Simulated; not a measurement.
# CH₂Li (doublet): from Hartree-Fock to the top rungs at distance C1–H3 = 0.885 Å, 6-31G

How much of the correlation energy of CH₂Li (doublet) does each wave-function method recover here?

The runs use an electronic-structure code, Gaussian basis; 6-31G, core rule «outside noble gas», up to 2 orbitals frozen.

To be run: UHF; CCSD(T) on ROHF; CCSD(T) on UHF; BCCD(T) on ROHF; CISD; CCSDT(Q) on ROHF; CCSDT(Q) on UHF; CCSDTQ on ROHF; CASSCF and MRCISD+Q, 3 electrons in 3 orbitals; CASSCF and NEVPT2, 3 electrons in 3 orbitals; Full CI.

40 further runs of the same task are left out: 22 for a known fault of the program, 17 that didn't finish, 1 set aside as unsound or not needed.

**1. The geometry**

The geometry derives from a PBE0/def2-TZVP stationary point (not a proven minimum). One bond is set to the value named and the two fragments are kept rigid.

4 atoms, charge 0, spin multiplicity 2.

Atoms are counted from 1 here; the program's logs count them from 0.

Bond lengths: C1–Li2 1.909 Å, C1–H3 0.885 Å, C1–H4 1.100 Å. Angles: Li2–C1–H3 127.2°, Li2–C1–H4 127.2°, H3–C1–H4 105.6°.

In the tables R marks a restricted open-shell determinant and U an unrestricted one; 'pair' is the active space of 3 electrons in 3 orbitals; energies count from the table's Hartree-Fock row.

**2. UHF**

Contents of in.yaml:

```yaml
crystal:
  periodic: [false, false, false]
  atoms:
    - {symbol: C, position_ang: [0.000000, 0.008232, 0.574259]}
    - {symbol: Li, position_ang: [0.000000, 0.008232, -1.334756]}
    - {symbol: H, position_ang: [0.000000, 0.713155, 1.109336]}
    - {symbol: H, position_ang: [0.000000, -0.867928, 1.239314]}
basis:
  gaussian: {orbitals: 6-31G}
magnetization: {spin_polarized: true, initial_magnetization: 1}
hamiltonian: {xc: hf}
output: {orbitals: {seedname: orbitals}}
```

Launch:

```console
> dft run in.yaml --threads 1 --pin off --events-out ev --progress --plain --max-ram 2393MiB
```

The program printed:

```text
Functional definition: HF
  name "HF"
  cite "Fock, Z. Phys. 61, 126 (1930) doi:10.1007/BF01340294"
  parent pbe
  exchange = exact_x
  correlation = 0
317 factors; integrals over basis functions are off by at most 2.7e-4 eV
mean field evaluation 1: about -1259.4995 eV, gradient 1.6e1 eV
mean field evaluation 2: about -1259.5126 eV, gradient 1.6e1 eV
mean field evaluation 4: about -1260.9626 eV, gradient 8.9e-1 eV
mean field evaluation 8: about -1260.9734 eV, gradient 1.7e-3 eV
mean field evaluation 16: about -1260.9734 eV, gradient 1.9e-5 eV
mean field -1260.97335733 eV, -46.3399161633 hartree, gradient 1.9e-5 eV, S^2 0.759163; 0 other end points of the search recorded, 0 dependent functions left out
reference -1260.97335733 eV, -46.3399161633 hartree; 6, 5 occupied and 16, 17 virtual orbitals, 317 factors
Total energy: -1260.97335733 eV, -46.3399161633 hartree
```

Run time: 0.12 s. Hardware: 1 thread of Arm Neoverse V1, shared host.

From the report: ⟨S²⟩ of the determinant 0.759 (pure doublet: 0.75).

**3. CCSD(T) on ROHF**

in.yaml, as its differences from that of step 2:

```diff
@@ -9,4 +9,4 @@
   gaussian: {orbitals: 6-31G}
-magnetization: {spin_polarized: true, initial_magnetization: 1}
-hamiltonian: {xc: hf}
-output: {orbitals: {seedname: orbitals}}
+magnetization: {spin_polarized: false, initial_magnetization: 1}
+correlation: {method: ccsd_t, electrons: outside_noble_gas}
+output: {forces: true}
```

The command is unchanged.

The program printed:

```text
Functional definition: HF
  name "HF"
  cite "Fock, Z. Phys. 61, 126 (1930) doi:10.1007/BF01340294"
  parent pbe
  exchange = exact_x
  correlation = 0
317 factors; integrals over basis functions are off by at most 2.7e-4 eV
mean field evaluation 1: about -1259.5544 eV, gradient 2.1e1 eV
mean field evaluation 2: about -1259.5677 eV, gradient 2.1e1 eV
mean field evaluation 4: about -1260.7090 eV, gradient 6.8e0 eV
mean field evaluation 8: about -1260.9212 eV, gradient 5.2e-2 eV
mean field evaluation 16: about -1260.7806 eV, gradient 2.7e0 eV
mean field evaluation 32: about -1258.6638 eV, gradient 9.5e-4 eV
mean field evaluation 64: about -1257.9471 eV, gradient 6.2e0 eV
mean field -1260.92057691 eV, -46.3379765190 hartree, gradient 5.6e-6 eV, S^2 0.750000; 2 other end points of the search recorded, 0 dependent functions left out
mean field evaluation 96: about -1255.1227 eV, gradient 1.1e1 eV
determinant -1260.92057691 eV, -46.3379765190 hartree, with singles and doubles -1263.45062562 eV, -46.4309540939 hartree
determinant -1258.66377322 eV, -46.2550405128 hartree, with singles and doubles -1260.85362768 eV, -46.3355161801 hartree
determinant -1258.11903877 eV, -46.2350218909 hartree, with singles and doubles -1260.81705042 eV, -46.3341719905 hartree
2 core orbitals not correlated: weight in the atoms' cores, before any rotation towards them, 1.000 or more for the frozen orbitals, at most 0.000 for the correlated occupied ones
reference -1260.92057691 eV, -46.3379765190 hartree; 4, 3 occupied and 16, 17 virtual orbitals, 317 factors
second order -2.07191643 eV of doubles, -0.02835359 eV of singles
cycle   1  -2.53073064 eV  change   -6.8e-4 eV  update   1.3e-3
cycle   2  -2.53115336 eV  change   -4.2e-4 eV  update   9.8e-4
cycle   3  -2.53145368 eV  change   -3.0e-4 eV  update   6.1e-4
cycle   4  -2.53138695 eV  change    6.7e-5 eV  update   2.4e-4
cycle   5  -2.53155386 eV  change   -1.7e-4 eV  update   1.0e-4
cycle   6  -2.53166261 eV  change   -1.1e-4 eV  update   4.6e-5
cycle   7  -2.53163655 eV  change    2.6e-5 eV  update   2.0e-5
cycle   8  -2.53161871 eV  change    1.8e-5 eV  update   7.7e-6
cycle   9  -2.53161770 eV  change    1.0e-6 eV  update   2.6e-6
cycle  10  -2.53161806 eV  change   -3.6e-7 eV  update   9.5e-7
perturbative correction -0.04268988 eV, -0.0015688243 hartree
the calculation of the forces begins
Total energy: -1263.49488486 eV, -46.4325805911 hartree
Atom 0 at     0.000000     0.008232     0.574259 Å, force    -0.000000   -10.981131    -7.624559 eV/Å
Atom 1 at     0.000000     0.008232    -1.334756 Å, force     0.000000    -0.069133    -0.552268 eV/Å
Atom 2 at     0.000000     0.713155     1.109336 Å, force     0.000000    11.719238     8.299359 eV/Å
Atom 3 at     0.000000    -0.867928     1.239314 Å, force     0.000000    -0.668973    -0.122533 eV/Å
Dipole moment:    -0.000000     0.040573    -0.940650 e Å
```

It took 0.69 s on 1 thread of Arm Neoverse V1, shared host.

From the report: correlation -2.5743 eV; T1 0.025; largest double amplitude 0.03.

**4. CCSD(T) on UHF**

in.yaml, as its differences from that of step 3:

```diff
@@ -9,3 +9,3 @@
   gaussian: {orbitals: 6-31G}
-magnetization: {spin_polarized: false, initial_magnetization: 1}
+magnetization: {spin_polarized: true, initial_magnetization: 1}
 correlation: {method: ccsd_t, electrons: outside_noble_gas}
```

Launched as before.

The program printed:

```text
Functional definition: HF
  name "HF"
  cite "Fock, Z. Phys. 61, 126 (1930) doi:10.1007/BF01340294"
  parent pbe
  exchange = exact_x
  correlation = 0
317 factors; integrals over basis functions are off by at most 2.7e-4 eV
mean field evaluation 1: about -1259.4995 eV, gradient 1.6e1 eV
mean field evaluation 2: about -1259.5126 eV, gradient 1.6e1 eV
mean field evaluation 4: about -1260.9626 eV, gradient 8.9e-1 eV
mean field evaluation 8: about -1260.9734 eV, gradient 1.7e-3 eV
mean field evaluation 16: about -1247.0210 eV, gradient 2.5e1 eV
mean field evaluation 32: about -1260.9742 eV, gradient 7.3e-1 eV
mean field evaluation 64: about -1258.6123 eV, gradient 1.6e0 eV
mean field evaluation 96: about -1258.2098 eV, gradient 3.2e-1 eV
mean field evaluation 128: about -1257.3154 eV, gradient 6.7e-4 eV
mean field evaluation 160: about -1256.4569 eV, gradient 6.6e-2 eV
mean field evaluation 192: about -1258.2211 eV, gradient 2.2e-1 eV
mean field evaluation 224: about -1257.3154 eV, gradient 3.8e-3 eV
mean field -1260.97335733 eV, -46.3399161633 hartree, gradient 3.3e-6 eV, S^2 0.759163; 6 other end points of the search recorded, 0 dependent functions left out
determinant -1260.97335733 eV, -46.3399161633 hartree, with singles and doubles -1263.45106900 eV, -46.4309703879 hartree
determinant -1258.66418353 eV, -46.2550555917 hartree, with singles and doubles -1260.85426702 eV, -46.3355396754 hartree
determinant -1258.34914274 eV, -46.2434780562 hartree, with singles and doubles -1260.98160616 eV, -46.3402193024 hartree
determinant -1258.22415219 eV, -46.2388847379 hartree, with singles and doubles -1260.81536673 eV, -46.3341101159 hartree
determinant -1257.55489442 eV, -46.2142899686 hartree, with singles and doubles -1259.85765468 eV, -46.2989148473 hartree
2 core orbitals not correlated: weight in the atoms' cores, before any rotation towards them, 1.000 or more for the frozen orbitals, at most 0.000 for the correlated occupied ones
reference -1260.97335733 eV, -46.3399161633 hartree; 4, 3 occupied and 16, 17 virtual orbitals, 317 factors
second order -2.05944952 eV of doubles, -0.00000000 eV of singles
cycle   1  -2.47833033 eV  change   -6.2e-4 eV  update   1.5e-3
cycle   2  -2.47883512 eV  change   -5.0e-4 eV  update   1.2e-3
cycle   3  -2.47924873 eV  change   -4.1e-4 eV  update   7.0e-4
cycle   4  -2.47920812 eV  change    4.1e-5 eV  update   1.9e-4
cycle   5  -2.47935831 eV  change   -1.5e-4 eV  update   7.4e-5
cycle   6  -2.47945408 eV  change   -9.6e-5 eV  update   3.1e-5
cycle   7  -2.47944811 eV  change    6.0e-6 eV  update   1.2e-5
cycle   8  -2.47943677 eV  change    1.1e-5 eV  update   5.4e-6
cycle   9  -2.47943572 eV  change    1.0e-6 eV  update   2.1e-6
cycle  10  -2.47943615 eV  change   -4.2e-7 eV  update   7.9e-7
perturbative correction -0.04223961 eV, -0.0015522770 hartree
the calculation of the forces begins
Total energy: -1263.49503308 eV, -46.4325860381 hartree
Atom 0 at     0.000000     0.008232     0.574259 Å, force    -0.000000   -10.981289    -7.624181 eV/Å
Atom 1 at     0.000000     0.008232    -1.334756 Å, force    -0.000000    -0.069125    -0.551922 eV/Å
Atom 2 at     0.000000     0.713155     1.109336 Å, force    -0.000000    11.718861     8.299042 eV/Å
Atom 3 at     0.000000    -0.867928     1.239314 Å, force    -0.000000    -0.668447    -0.122939 eV/Å
Dipole moment:    -0.000000     0.040567    -0.940550 e Å
```

It took 0.78 s on 1 thread of Arm Neoverse V1, shared host.

From the report: ⟨S²⟩ of the determinant 0.759 (pure doublet: 0.75); correlation -2.5217 eV; T1 0.021; largest double amplitude 0.03.

**5. BCCD(T) on ROHF**

in.yaml, as its differences from that of step 4:

```diff
@@ -9,4 +9,3 @@
   gaussian: {orbitals: 6-31G}
-magnetization: {spin_polarized: true, initial_magnetization: 1}
-correlation: {method: ccsd_t, electrons: outside_noble_gas}
-output: {forces: true}
+magnetization: {spin_polarized: false, initial_magnetization: 1}
+correlation: {method: bccd_t, electrons: outside_noble_gas}
```

Launched as before.

The program printed:

```text
Functional definition: HF
  name "HF"
  cite "Fock, Z. Phys. 61, 126 (1930) doi:10.1007/BF01340294"
  parent pbe
  exchange = exact_x
  correlation = 0
317 factors; integrals over basis functions are off by at most 2.7e-4 eV
mean field evaluation 1: about -1259.5544 eV, gradient 2.1e1 eV
mean field evaluation 2: about -1259.5677 eV, gradient 2.1e1 eV
mean field evaluation 4: about -1260.7090 eV, gradient 6.8e0 eV
mean field evaluation 8: about -1260.9212 eV, gradient 5.2e-2 eV
mean field evaluation 16: about -1260.7806 eV, gradient 2.7e0 eV
mean field evaluation 32: about -1258.6638 eV, gradient 9.5e-4 eV
mean field evaluation 64: about -1257.9471 eV, gradient 6.2e0 eV
mean field -1260.92057691 eV, -46.3379765190 hartree, gradient 5.6e-6 eV, S^2 0.750000; 2 other end points of the search recorded, 0 dependent functions left out
mean field evaluation 96: about -1255.1227 eV, gradient 1.1e1 eV
determinant -1260.92057691 eV, -46.3379765190 hartree, with singles and doubles -1263.45062562 eV, -46.4309540939 hartree
determinant -1258.66377322 eV, -46.2550405128 hartree, with singles and doubles -1260.85362768 eV, -46.3355161801 hartree
determinant -1258.11903877 eV, -46.2350218909 hartree, with singles and doubles -1260.81705042 eV, -46.3341719905 hartree
2 core orbitals not correlated: weight in the atoms' cores, before any rotation towards them, 1.000 or more for the frozen orbitals, at most 0.000 for the correlated occupied ones
reference -1260.92057691 eV, -46.3379765190 hartree; 4, 3 occupied and 16, 17 virtual orbitals, 317 factors
second order -2.07191643 eV of doubles, -0.02835359 eV of singles
cycle   1  -2.52492698 eV  change    5.1e-3 eV  update   6.6e-3
cycle   2  -2.52463518 eV  change    2.9e-4 eV  update   1.9e-3
cycle   3  -2.52444925 eV  change    1.9e-4 eV  update   1.3e-3
cycle   4  -2.52446709 eV  change   -1.8e-5 eV  update   4.8e-4
cycle   5  -2.52459229 eV  change   -1.3e-4 eV  update   2.6e-4
cycle   6  -2.52464316 eV  change   -5.1e-5 eV  update   1.5e-4
cycle   7  -2.52469229 eV  change   -4.9e-5 eV  update   7.9e-5
cycle   8  -2.52472033 eV  change   -2.8e-5 eV  update   3.6e-5
cycle   9  -2.52472063 eV  change   -3.0e-7 eV  update   1.9e-5
cycle  10  -2.52471896 eV  change    1.7e-6 eV  update   8.9e-6
cycle  11  -2.52472041 eV  change   -1.5e-6 eV  update   3.8e-6
perturbative correction -0.04841525 eV, -0.0017792276 hartree
Total energy: -1263.49371258 eV, -46.4325375104 hartree
```

Wall time 0.54 s (1 thread of Arm Neoverse V1, shared host).

From the report: correlation -2.5731 eV; largest double amplitude 0.03.

**6. CISD**

in.yaml, as its differences from that of step 5:

```diff
@@ -10,2 +10,2 @@
 magnetization: {spin_polarized: false, initial_magnetization: 1}
-correlation: {method: bccd_t, electrons: outside_noble_gas}
+correlation: {active_space: {ras: {orbitals: [3, 1, 16], electrons: 7, max_holes: 2, max_particles: 2}, fixed_orbitals: true}}
```

Launched as before.

The program printed:

```text
Functional definition: HF
  name "HF"
  cite "Fock, Z. Phys. 61, 126 (1930) doi:10.1007/BF01340294"
  parent pbe
  exchange = exact_x
  correlation = 0
317 factors; integrals over basis functions are off by at most 2.7e-4 eV
mean field evaluation 1: about -1259.5544 eV, gradient 2.1e1 eV
mean field evaluation 2: about -1259.5677 eV, gradient 2.1e1 eV
mean field evaluation 4: about -1260.7090 eV, gradient 6.8e0 eV
mean field evaluation 8: about -1260.9212 eV, gradient 5.2e-2 eV
mean field -1260.92057691 eV, -46.3379765190 hartree, gradient 5.6e-6 eV, S^2 0.750000; 0 other end points of the search recorded, 0 dependent functions left out
reference -1260.92057691 eV, -46.3379765190 hartree; 6, 5 occupied and 16, 17 virtual orbitals, 317 factors
state -1263.36527113 eV, -46.4278173743 hartree
Total energy: -1263.36527113 eV, -46.4278173743 hartree
```

Wall time 0.36 s (1 thread of Arm Neoverse V1, shared host).

From the report: 3,859 determinants.

**7. CCSDT(Q) on ROHF**

in.yaml, as its differences from that of step 6:

```diff
@@ -10,2 +10,2 @@
 magnetization: {spin_polarized: false, initial_magnetization: 1}
-correlation: {active_space: {ras: {orbitals: [3, 1, 16], electrons: 7, max_holes: 2, max_particles: 2}, fixed_orbitals: true}}
+correlation: {method: ccsdt_q, electrons: outside_noble_gas}
```

Launched as before.

The program printed:

```text
Functional definition: HF
  name "HF"
  cite "Fock, Z. Phys. 61, 126 (1930) doi:10.1007/BF01340294"
  parent pbe
  exchange = exact_x
  correlation = 0
491 factors; integrals over basis functions are off by at most 1.6e-7 eV
mean field evaluation 1: about -1259.5544 eV, gradient 2.1e1 eV
mean field evaluation 2: about -1259.5677 eV, gradient 2.1e1 eV
mean field evaluation 4: about -1260.7090 eV, gradient 6.8e0 eV
mean field evaluation 8: about -1260.9212 eV, gradient 5.2e-2 eV
mean field evaluation 16: about -1260.7806 eV, gradient 2.7e0 eV
mean field evaluation 32: about -1258.6638 eV, gradient 1.2e-4 eV
mean field evaluation 64: about -1258.1190 eV, gradient 3.3e-4 eV
mean field -1260.92057520 eV, -46.3379764559 hartree, gradient 5.6e-6 eV, S^2 0.750000; 2 other end points of the search recorded, 0 dependent functions left out
mean field evaluation 96: about -1257.4750 eV, gradient 2.9e0 eV
determinant -1260.92057520 eV, -46.3379764559 hartree, with singles and doubles -1263.45062738 eV, -46.4309541588 hartree
determinant -1258.66375926 eV, -46.2550399999 hartree, with singles and doubles -1260.85419795 eV, -46.3355371371 hartree
determinant -1258.11903594 eV, -46.2350217869 hartree, with singles and doubles -1260.81705505 eV, -46.3341721607 hartree
2 core orbitals not correlated: weight in the atoms' cores, before any rotation towards them, 1.000 or more for the frozen orbitals, at most 0.000 for the correlated occupied ones
reference -1260.92057520 eV, -46.3379764559 hartree; 4, 3 occupied and 16, 17 virtual orbitals, 491 factors
second order -2.07194533 eV of doubles, -0.02835334 eV of singles
cycle   1  -2.38207320 eV  change   -2.8e-1 eV  update   5.3e-2
cycle   2  -2.53282142 eV  change   -1.5e-1 eV  update   2.4e-2
cycle   3  -2.58293278 eV  change   -5.0e-2 eV  update   1.5e-2
cycle   4  -2.58138872 eV  change    1.5e-3 eV  update   7.2e-3
cycle   5  -2.57992580 eV  change    1.5e-3 eV  update   4.4e-3
cycle   6  -2.58167044 eV  change   -1.7e-3 eV  update   2.5e-3
cycle   7  -2.58224569 eV  change   -5.8e-4 eV  update   1.6e-3
cycle   8  -2.58264934 eV  change   -4.0e-4 eV  update   1.0e-3
cycle   9  -2.58323594 eV  change   -5.9e-4 eV  update   6.2e-4
cycle  10  -2.58311177 eV  change    1.2e-4 eV  update   3.0e-4
cycle  11  -2.58312756 eV  change   -1.6e-5 eV  update   1.7e-4
cycle  12  -2.58316437 eV  change   -3.7e-5 eV  update   6.6e-5
cycle  13  -2.58318715 eV  change   -2.3e-5 eV  update   3.0e-5
cycle  14  -2.58321756 eV  change   -3.0e-5 eV  update   1.5e-5
cycle  15  -2.58322418 eV  change   -6.6e-6 eV  update   5.7e-6
cycle  16  -2.58322450 eV  change   -3.2e-7 eV  update   3.0e-6
cycle  17  -2.58322310 eV  change    1.4e-6 eV  update   1.8e-6
cycle  18  -2.58322201 eV  change    1.1e-6 eV  update   1.1e-6
cycle  19  -2.58322174 eV  change    2.7e-7 eV  update   7.3e-7
perturbative correction -0.00329001 eV, -0.0001209056 hartree
Total energy: -1263.50708695 eV, -46.4330290096 hartree
```

Wall time 2.4 s (1 thread of Arm Neoverse V1, shared host).

From the report: correlation -2.5865 eV; T1 0.025; largest double amplitude 0.03.

**8. CCSDT(Q) on UHF**

in.yaml, as its differences from that of step 7:

```diff
@@ -9,3 +9,3 @@
   gaussian: {orbitals: 6-31G}
-magnetization: {spin_polarized: false, initial_magnetization: 1}
+magnetization: {spin_polarized: true, initial_magnetization: 1}
 correlation: {method: ccsdt_q, electrons: outside_noble_gas}
```

The command is unchanged.

The program printed:

```text
Functional definition: HF
  name "HF"
  cite "Fock, Z. Phys. 61, 126 (1930) doi:10.1007/BF01340294"
  parent pbe
  exchange = exact_x
  correlation = 0
491 factors; integrals over basis functions are off by at most 1.6e-7 eV
mean field evaluation 1: about -1259.4995 eV, gradient 1.6e1 eV
mean field evaluation 2: about -1259.5126 eV, gradient 1.6e1 eV
mean field evaluation 4: about -1260.9626 eV, gradient 8.9e-1 eV
mean field evaluation 8: about -1260.9734 eV, gradient 1.7e-3 eV
mean field evaluation 16: about -1247.0207 eV, gradient 2.5e1 eV
mean field evaluation 32: about -1260.9743 eV, gradient 7.2e-1 eV
mean field evaluation 64: about -1258.6123 eV, gradient 1.6e0 eV
mean field evaluation 96: about -1258.2098 eV, gradient 3.2e-1 eV
mean field evaluation 128: about -1257.3154 eV, gradient 6.7e-4 eV
mean field evaluation 160: about -1256.4569 eV, gradient 6.6e-2 eV
mean field evaluation 192: about -1258.1950 eV, gradient 2.9e-1 eV
mean field evaluation 224: about -1257.3155 eV, gradient 1.1e-2 eV
mean field -1260.97335508 eV, -46.3399160807 hartree, gradient 3.3e-6 eV, S^2 0.759163; 6 other end points of the search recorded, 0 dependent functions left out
determinant -1260.97335508 eV, -46.3399160807 hartree, with singles and doubles -1263.45107084 eV, -46.4309704555 hartree
determinant -1258.66416963 eV, -46.2550550809 hartree, with singles and doubles -1260.85426124 eV, -46.3355394628 hartree
determinant -1258.34914398 eV, -46.2434781015 hartree, with singles and doubles -1260.98160843 eV, -46.3402193857 hartree
determinant -1258.22414999 eV, -46.2388846572 hartree, with singles and doubles -1260.81537088 eV, -46.3341102683 hartree
determinant -1257.55489621 eV, -46.2142900343 hartree, with singles and doubles -1259.85766307 eV, -46.2989151557 hartree
2 core orbitals not correlated: weight in the atoms' cores, before any rotation towards them, 1.000 or more for the frozen orbitals, at most 0.000 for the correlated occupied ones
reference -1260.97335508 eV, -46.3399160807 hartree; 4, 3 occupied and 16, 17 virtual orbitals, 491 factors
second order -2.05947824 eV of doubles, -0.00000000 eV of singles
cycle   1  -2.33240316 eV  change   -2.7e-1 eV  update   5.2e-2
cycle   2  -2.47946604 eV  change   -1.5e-1 eV  update   2.4e-2
cycle   3  -2.53052386 eV  change   -5.1e-2 eV  update   1.5e-2
cycle   4  -2.52882085 eV  change    1.7e-3 eV  update   6.8e-3
cycle   5  -2.52711972 eV  change    1.7e-3 eV  update   4.2e-3
cycle   6  -2.52870102 eV  change   -1.6e-3 eV  update   2.6e-3
cycle   7  -2.52956337 eV  change   -8.6e-4 eV  update   1.8e-3
cycle   8  -2.53011591 eV  change   -5.5e-4 eV  update   1.0e-3
cycle   9  -2.53069515 eV  change   -5.8e-4 eV  update   5.2e-4
cycle  10  -2.53059043 eV  change    1.0e-4 eV  update   2.2e-4
cycle  11  -2.53058899 eV  change    1.4e-6 eV  update   1.3e-4
cycle  12  -2.53061686 eV  change   -2.8e-5 eV  update   5.6e-5
cycle  13  -2.53062782 eV  change   -1.1e-5 eV  update   2.7e-5
cycle  14  -2.53065020 eV  change   -2.2e-5 eV  update   1.4e-5
cycle  15  -2.53065481 eV  change   -4.6e-6 eV  update   5.9e-6
cycle  16  -2.53065389 eV  change    9.2e-7 eV  update   3.2e-6
cycle  17  -2.53065184 eV  change    2.0e-6 eV  update   2.1e-6
cycle  18  -2.53065070 eV  change    1.1e-6 eV  update   1.3e-6
cycle  19  -2.53065041 eV  change    2.9e-7 eV  update   8.7e-7
perturbative correction -0.00362334 eV, -0.0001331553 hartree
Total energy: -1263.50762883 eV, -46.4330489233 hartree
```

Run time: 2.4 s. Hardware: 1 thread of Arm Neoverse V1, shared host.

From the report: ⟨S²⟩ of the determinant 0.759 (pure doublet: 0.75); correlation -2.5343 eV; T1 0.021; largest double amplitude 0.03.

(Part 1 of 2 ends here.)
